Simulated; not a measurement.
fcc Al, treated with PBEsol (plane waves, PAW).

Settings: plane-wave cutoff 520 eV, 28×28×28 k mesh, Fermi–Dirac smearing of a width set by the program, scalar-relativistic PAW data made under PBE.

Cell (relaxed at this level):

Al is modelled in the cubic space group Fm-3m (No. 225), the fcc (Cu type) structure, Pearson symbol cF4. Lattice parameters: a = 4.014 Å, b = 4.014 Å, c = 4.014 Å, α = 90.00°, β = 90.00°, γ = 90.00°. Al on 4a sees 12 Al at 2.838 Å (cuboctahedral). (Neighbours: up to the widest gap in distance over summed covalent radii, below 1.35, at either atom.)
(The calculation used a cell of 1 atom; values per cell refer to that cell.)

**Question.** Predict the elastic constant C44, Young modulus, Voigt–Reuss–Hill bulk modulus, elastic constant C11 and elastic constant C12.

**Answer.** 
* **elastic constant C44**: 31.0 GPa
* **Young modulus**: 73.2 GPa
* **Voigt–Reuss–Hill bulk modulus**: 82.6 GPa
* **elastic constant C11**: 112 GPa
* **elastic constant C12**: 67.9 GPa

Measured, for comparison: elastic constant C44 31.6 GPa, elastic constant C11 114 GPa, elastic constant C12 61.9 GPa (0 K, low-temperature values given for 0 K; zero-point effects included; as tabulated in Li et al. (2021), arXiv:2102.01972). Computed (rounded) less measured: elastic constant C44 -2 %, elastic constant C11 -2 %, elastic constant C12 +10 %.

Elastic constants are with the ions relaxed.

The computed numbers hold no vibrational or temperature effects.

Computing time: roughly 2.6 core-minutes.
